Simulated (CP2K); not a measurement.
# SiS (SMILES [Si-]#[S+]) at HF/cc-pVTZ

Aim: the energy change on altering one bond length of SiS at HF/cc-pVTZ, from 2 runs. 

The results are computed with CP2K 2026.2.

11 further runs of the same task are left out: 11 that didn't finish.

**Measured values to compare with.**

From NIST CCCBDB, for the gas: dipole moment 1.73 D.

The runs below are set against these values where they give the same quantity.

## Step 1: The molecule

SiS: 2 atoms, total charge 0, spin state singlet. SMILES: `[Si-]#[S+]`. The bond length is the measured one.

Bond lengths: Si1–S2 1.929 Å.

## Step 2: A single-point energy at HF/cc-pVTZ

qs.inp reads:

```
&GLOBAL
  PROJECT_NAME qs
  RUN_TYPE ENERGY
  PRINT_LEVEL MEDIUM
&END
&FORCE_EVAL
  METHOD Quickstep
  &DFT
    BASIS_SET_FILE_NAME ./cc_pvtz.basis
    POTENTIAL_FILE_NAME POTENTIAL
    ! Quickstep
    &QS
      METHOD GAPW
      EPS_DEFAULT 1.0E-10
    &END
    ! real-space grids
    &MGRID
      CUTOFF 280
      REL_CUTOFF 50
      NGRIDS 4
    &END
    &POISSON
      PERIODIC NONE
      POISSON_SOLVER MULTIPOLE
    &END
    ! self-consistent field
    &SCF
      SCF_GUESS ATOMIC
      EPS_SCF 1.0E-07
      MAX_SCF 100
      ADDED_MOS 10
      &DIAGONALIZATION
        ALGORITHM STANDARD
      &END
      &MIXING
        METHOD DIRECT_P_MIXING
        ALPHA 0.4
      &END
    &END
    &XC
      &XC_FUNCTIONAL NONE
      &END
      ! exact exchange
      &HF
        FRACTION 1
        &SCREENING
          EPS_SCHWARZ 1.0E-10
        &END
        &MEMORY
          MAX_MEMORY 1050
        &END
      &END
    &END
    &PRINT
      &MOMENTS
        PERIODIC F
        REFERENCE COM
        MAX_MOMENT 1
      &END
      &MO ON
        ENERGIES T
        OCCUPATION_NUMBERS T
        NDIGITS 6
        &EACH
          QS_SCF 0
        &END
        ADD_LAST NUMERIC
      &END
      &LOWDIN ON
      &END
      &HIRSHFELD OFF
      &END
    &END
  &END
  ! atoms, cell and kinds
  &SUBSYS
    &CELL
      ABC 7 7 8.9
      PERIODIC NONE
    &END
    &COORD
      UNIT bohr
      Si     0.0000000     0.0000000     0.0000000
      S      0.0000000     0.0000000     3.6458883
    &END
    &TOPOLOGY
      &CENTER_COORDINATES
      &END
    &END
    &KIND Si
      BASIS_SET cc-pVTZ
      POTENTIAL ALL
      LEBEDEV_GRID 194
      RADIAL_GRID 100
    &END
    &KIND S
      BASIS_SET cc-pVTZ
      POTENTIAL ALL
      LEBEDEV_GRID 194
      RADIAL_GRID 100
    &END
  &END
&END
```

On the command line:

```console
$ OMP_NUM_THREADS=1 cp2k.psmp -i qs.inp -o qs.out
```

Log:

```text
CP2K| version string:                                       CP2K version 2026.2
 CP2K| Input file name                                                    qs.inp

 GLOBAL| Basis set file name                                     ./cc_pvtz.basis
 GLOBAL| Potential file name                                           POTENTIAL
 GLOBAL| Coordinate file name                                      __STD_INPUT__
 GLOBAL| Method name                                                        CP2K
 GLOBAL| Project name                                                         qs
 GLOBAL| Run type                                                         ENERGY
 GLOBAL| FFT library                                                       FFTW3
 GLOBAL| Diagonalization library                                       ScaLAPACK
 GLOBAL| Global print level                                               MEDIUM
 GLOBAL| Total number of message passing processes                             1
 GLOBAL| Number of threads for this process                                    1
 GLOBAL| CPU model name                                                  UNKNOWN

 CELL| Volume [angstrom^3]:                                           436.100000
 CELL| Vector a [angstrom]:       7.000     0.000     0.000   |a| =     7.000000
 CELL| Vector b [angstrom]:       0.000     7.000     0.000   |b| =     7.000000
 CELL| Vector c [angstrom]:       0.000     0.000     8.900   |c| =     8.900000
 CELL| Angle (b,c), alpha [degree]:                                    90.000000
 CELL| Angle (a,c), beta  [degree]:                                    90.000000
 CELL| Angle (a,b), gamma [degree]:                                    90.000000
 CELL| Numerically orthorhombic:                                             YES
 CELL| Periodicity                                                          NONE

 GENERATE|  Preliminary Number of Bonds generated:                             0
 GENERATE|  Achieved consistency in connectivity generation.

 PW_GRID| Information for grid number                                          1
 PW_GRID| Cutoff [a.u.]                                                     40.2
 PW_GRID| spherical cutoff:                                                   NO
 PW_GRID|   Bounds   1              0      49                Points:          50
 PW_GRID|   Bounds   2              0      49                Points:          50
 PW_GRID|   Bounds   3              0      49                Points:          50
 PW_GRID| Volume element (a.u.^3)  0.2354E-01     Volume (a.u.^3)      2942.9487
 PW_GRID| Grid span                                                    HALFSPACE

 DFT| Spin restricted Kohn-Sham (RKS) calculation                            RKS
 DFT| Multiplicity                                                             1
 DFT| Number of spin states                                                    1
 DFT| Charge                                                                   0
 DFT| Self-interaction correction (SIC)                                       NO
 DFT| Cutoffs: density                                              1.000000E-10
 DFT|          gradient                                             1.000000E-10
 DFT|          tau                                                  1.000000E-10
 DFT|          cutoff_smoothing_range                               0.000000E+00
 DFT| XC density smoothing                                                  NONE
 DFT| XC derivatives                                                          PW

 FUNCTIONAL| NO EXCHANGE-CORRELATION FUNCTIONAL USED.

 QS| Method:                                                                GAPW
 QS| Density plane wave grid type                        NON-SPHERICAL FULLSPACE
 QS| Number of grid levels:                                                    4
 QS| Density cutoff [a.u.]:                                                140.0
 QS| Multi grid cutoff [a.u.]: 1) grid level                               140.0
 QS|                           2) grid level                                46.7
 QS|                           3) grid level                                15.6
 QS|                           4) grid level                                 5.2
 QS| Grid level progression factor:                                          3.0
 QS| Relative density cutoff [a.u.]:                                        25.0
 QS| Interaction thresholds: eps_pgf_orb:                                1.0E-05
 QS|                         eps_filter_matrix:                          0.0E+00
 QS|                         eps_core_charge:                            1.0E-12
 QS|                         eps_rho_gspace:                             1.0E-10
 QS|                         eps_rho_rspace:                             1.0E-10
 QS|                         eps_gvg_rspace:                             1.0E-05
 QS|                         eps_ppl:                                    1.0E-02
 QS|                         eps_ppnl:                                   1.0E-07
 QS| GAPW|      One center basis from orbital basis primitives
 QS| GAPW|                   eps_fit:                                    1.0E-04
 QS| GAPW|                   eps_iso:                                    1.0E-12
 QS| GAPW|                   eps_svd:                                    1.0E-08
 QS| GAPW|                   eps_cpc:                                    1.0E-10
 QS| GAPW|   atom-r-grid: quadrature:                                     GC_LOG
 QS| GAPW|      atom-s-grid:  max l :                                          6
 QS| GAPW|      max_l_rho0 :                                                   2

 ATOMIC KIND INFORMATION
[... 151 lines left out ...]
  Step     Update method      Time    Convergence         Total energy    Change
[... 1 line left out ...]
  Decoupling Energy:                                               0.0000339821
[... 2 lines left out ...]
  Decoupling Energy:                                               0.0004293230
[... 1 line left out ...]
  Decoupling Energy:                                               0.0005379683
[... 1 line left out ...]
  Decoupling Energy:                                               0.0005233208
[... 1 line left out ...]
  Decoupling Energy:                                               0.0004892433
[... 1 line left out ...]
  Decoupling Energy:                                               0.0004595757
[... 1 line left out ...]
  Decoupling Energy:                                               0.0004374941
[... 1 line left out ...]
  Decoupling Energy:                                               0.0004218251
[... 1 line left out ...]
  Decoupling Energy:                                               0.0003858677
[... 1 line left out ...]
  Decoupling Energy:                                               0.0003856282
[... 1 line left out ...]
  Decoupling Energy:                                               0.0003866335
[... 1 line left out ...]
  Decoupling Energy:                                               0.0003858774
[... 1 line left out ...]
  Decoupling Energy:                                               0.0003859233
[... 1 line left out ...]
  Decoupling Energy:                                               0.0003858963
[... 1 line left out ...]
  Decoupling Energy:                                               0.0003859117
[... 1 line left out ...]
  Decoupling Energy:                                               0.0003859118
[... 1 line left out ...]
  Decoupling Energy:                                               0.0003859122
[... 1 line left out ...]
  Decoupling Energy:                                               0.0003859124
[... 2 lines left out ...]
  *** SCF run converged in    18 steps ***

  Electronic density on regular grids:        -15.1616706579       14.8383293421
  Core density on regular grids:               30.0000000000        0.0000000000
  Hard and soft densities (Lebedev):          -32.8645004842      -18.0261725857
  Total Rho_soft + Rho1_hard - Rho1_soft      -29.9999985563
  Total charge density (r-space):               0.0000014437
  Total Rho_soft + Rho0_soft (g-space):         0.0000013021

  Overlap energy of the core charge distribution:               0.00000012594342
  Self energy of the core charge distribution:               -297.60389937356763
  Core Hamiltonian energy:                                   -390.55342589030033
  Hartree energy:                                              44.99541869229843
  Exchange-correlation energy:                                  0.00000000000000
  Hartree-Fock Exchange energy:                               -45.36966858883900

  GAPW| Exc from hard and soft atomic rho1:                     0.00000000000000
  GAPW| local Eh = 1 center integrals:                          2.02552097800084

  Total energy:                                              -686.50605405646422

 MO| EIGENVALUES AND OCCUPATION NUMBERS
 MO|
 MO|  Index      Eigenvalue [a.u.]        Eigenvalue [eV]             Occupation
 MO|      1             -91.931877           -2501.593599               2.000000
 MO|      2             -68.832281           -1873.021628               2.000000
 MO|      3              -8.936157            -243.165210               2.000000
[... 21 lines of this table left out ...]
 MO|     25               0.364293               9.912903               0.000000
 MO| Sum:                                                              30.000000
 MO| E(Fermi):           -0.382035 a.u.        -10.395696 eV
 MO| Band gap:            0.415141 a.u.         11.296567 eV

 !-----------------------------------------------------------------------------!
                     Mulliken Population Analysis

 #  Atom  Element  Kind  Atomic population                           Net charge
       1     Si       1         13.733770                              0.266230
       2     S        2         16.266230                             -0.266230
 # Total charge                             30.000000                 -0.000000

 !-----------------------------------------------------------------------------!

 LOWDIN POPULATION ANALYSIS

 #  Atom  Element  Kind  Atomic population                           Net charge
       1     Si       1         13.972355                              0.027645
       2     S        2         16.027645                             -0.027645
 # Total charge                             30.000000                 -0.000000

 ELECTRIC/MAGNETIC MOMENTS
  Reference Point [Bohr]              6.61404147      6.61404147      8.52988555
  Charges
    Electronic=    -30.00000000    Core=    30.00000000    Total=    -0.00000000
  Dipoles are based on the traditional operator.
  Dipole moment [Debye]
    X=  0.2120840E-09 Y=  0.2120661E-09 Z= -0.2247079E+01  Total=      2.2470793

 ENERGY| Total FORCE_EVAL ( QS ) energy [hartree]           -686.506054056464222

 MEMORY| Estimated peak process memory [MiB]                                 345

 -------------------------------------------------------------------------------
 ----                             MULTIGRID INFO                            ----
 -------------------------------------------------------------------------------
 count for grid        1:         197862          cutoff [a.u.]          140.00
 count for grid        2:          11056          cutoff [a.u.]           46.67
 count for grid        3:           6988          cutoff [a.u.]           15.56
 count for grid        4:            718          cutoff [a.u.]            5.19
 total gridlevel count  :         216624

 -------------------------------------------------------------------------------
 -                                                                             -
 -                                T I M I N G                                  -
 -                                                                             -
 -------------------------------------------------------------------------------
 SUBROUTINE                       CALLS  ASD         SELF TIME        TOTAL TIME
                                MAXIMUM       AVERAGE  MAXIMUM  AVERAGE  MAXIMUM
 CP2K                                 1  1.0    0.006    0.006   24.035   24.035
 qs_energies                          1  2.0    0.000    0.000   23.808   23.808
 scf_env_do_scf                       1  3.0    0.000    0.000   23.725   23.725
 scf_env_do_scf_inner_loop           18  4.0    0.001    0.001   23.725   23.725
 qs_ks_update_qs_env                 18  5.0    0.000    0.000   22.873   22.873
 rebuild_ks_matrix                   18  6.0    0.000    0.000   22.872   22.872
 qs_ks_build_kohn_sham_matrix        18  7.0    0.003    0.003   22.872   22.872
 hfx_ks_matrix                       18  8.0    0.000    0.000   20.998   20.998
 integrate_four_center               18  9.0    0.004    0.004   20.996   20.996
 integrate_four_center_main          18 10.0    0.002    0.002   18.412   18.412
 integrate_four_center_bin           18 11.0   18.410   18.410   18.410   18.410
 calc_screening_functions             1 10.0    0.825    0.825    1.490    1.490
 fft_wrap_pw1pw2                    203  9.3    0.002    0.002    1.419    1.419
 fft_wrap_pw1pw2_140                 92 10.2    0.014    0.014    1.305    1.305
 powell_optimize                 946145 11.0    1.241    1.241    1.241    1.241
 -------------------------------------------------------------------------------

 -------------------------------------------------------------------------------
```

Run time: 24 s. Hardware: 1 thread of Arm Neoverse V1, shared host; peak memory 0.34 GiB.

(Part 1 of 2 ends here.)
